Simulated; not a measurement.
**Question.** CoSi2 (fluorite or antifluorite type, space group No. 225) is relaxed with r²SCAN (plane waves, PAW). What lattice parameters of the conventional cell result?

**Answer.** a = 5.315 Å.

**Question.** Is it a metal or does it have a gap at this level?

**Answer.** No gap at this level.

Measured, for comparison: a (Å) 5.365 [room temperature; as given in Ganesh Hegde, R. Chris Bowen, Applied Physics Letters (2014), arXiv:1405.1317] against 5.315. The calculation is for a static lattice.

Space group Fm-3m (fluorite or antifluorite type). The r²SCAN relaxation kept the symmetry of its start. The workflow began spin-polarised and lost its moments.

Potentials: the later of the program's two PAW sets.
